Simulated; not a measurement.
1T (CdI2-type) SnS2 was calculated with r²SCAN-D4 (PAW).

Settings: plane-wave cutoff 500 eV, 12×12×6 k mesh (along the axes of the cell as run), gaussian smearing 0.02 eV, scalar-relativistic PAW data made under PBE.

Computed at the level's own relaxed cell.

Task: Estimate the volume per atom, lattice constant a and c axis length that the calculation returns.

Result: 
- volume per atom: 23.26 Å³/atom
- lattice constant a: 3.663 Å
- c axis length: 6.007 Å

Measured, for comparison: lattice constant a 3.646 Å (room temperature, no zero-point or thermal correction, our sources range from 3.640 to 3.650; as tabulated in Lima et al. (2018), arXiv:1803.05430); lattice parameter c 5.893 Å (room temperature, no zero-point or thermal correction; as tabulated in Lima et al. (2018), arXiv:1803.05430). Computed (rounded) less measured: lattice constant a +0.5 % (+0.4 % to +0.6 % over the range), lattice parameter c +1.9 %.

Spin–orbit coupling is not included.
